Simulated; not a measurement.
Data sheet: W (DFT)

W:
```yaml
crystal:
  lattice:
    - [-1.57969, 1.57969, 1.57969]
    - [1.57969, -1.57969, 1.57969]
    - [1.57969, 1.57969, -1.57969]
  atoms:
    - { symbol: W, position: [0.00000, 0.00000, 0.00000] }
```

Space group Im-3m (No. 229), bcc (W type); conventional cell a = 3.159 Å, b = 3.159 Å, c = 3.159 Å, α = 90.00°, β = 90.00°, γ = 90.00°.

Method: the unnamed program at the PBE+D3(BJ) level (PAW). Geometry: relaxed at this level of theory. Other levels are named where they apply.

**Cell and energy**

```
Property               Value
---------------  -----------
Volume per atom     15.77 Å³
Density          19.36 g/cm³
```

**Electronic structure**

```
Quantity                                                                     Value
------------------------------------  --------------------------------------------
Electronic character                                             metallic (no gap)
Density of states at the Fermi level  0.41 states/eV per atom (mean over ±0.08 eV)
```

**Mechanics**

```
Item                                                                           Value
--------------------------------------------  --------------------------------------
Bulk modulus (Birch–Murnaghan fit)                                           320 GPa
Pressure derivative B′                                                           4.1
Elastic constants (relaxed ions, GPa)                C11 = 543, C12 = 207, C44 = 154
Mechanical stability                          stable (all eigenvalues of C positive)
Hill bulk and shear moduli                                           319 and 159 GPa
Young's modulus                                                              410 GPa
Poisson's ratio                                                                 0.29
Debye temperature from the elastic constants                                   380 K
```

Measured values beside these (the calculation is for a static lattice, so differences also hold thermal and zero-point effects unless the basis says static lattice):

| quantity | measured | PBE+D3(BJ) | basis and source |
|---|---|---|---|
| a (Å) | 3.160 | 3.159 | static lattice; 0 K; static lattice: zero-point anharmonic expansion removed; as given in Daniel Mejia-Rodriguez, S. B. Trickey, Physical review. B. (2018), arXiv:1807.09216 |
| B₀ (GPa) | 312 | 320 | static lattice; 0 K; zero-point energy and finite temperature contributions removed; as given in Vázquez-Parga, Fernández-Martínez, Viñes, J. Chem. Theory Comput. (2023), doi:10.1021/acs.jctc.3c00612 |
| C11 (GPa) | 533 | 543 | 0 K or low temperature; 0 K; extrapolated to 0 K; zero-point effects included; as given in Rui Wang, Xiaoxiao Ma, Linfeng Zhang et al., Physical Review Materials (2022), arXiv:2209.12322 |
| C12 (GPa) | 205 | 207 | 0 K or low temperature; 0 K; extrapolated to 0 K; zero-point effects included; as given in Rui Wang, Xiaoxiao Ma, Linfeng Zhang et al., Physical Review Materials (2022), arXiv:2209.12322 |
| C44 (GPa) | 163 | 154 | 0 K or low temperature; 0 K; extrapolated to 0 K; zero-point effects included; as given in Rui Wang, Xiaoxiao Ma, Linfeng Zhang et al., Physical Review Materials (2022), arXiv:2209.12322 |

The cell was relaxed with PBE+D3(BJ) under the symmetry of its start. No spin polarisation was allowed. The pairwise dispersion correction was not fitted to metals. As this level gives no gap, shear constants depend on the k-mesh and smearing (Fermi–Dirac, 0.1 eV here). Scalar-relativistic: spin–orbit coupling is off unless named, which matters more the heavier the elements.

Potentials: the later of the program's two PAW sets.
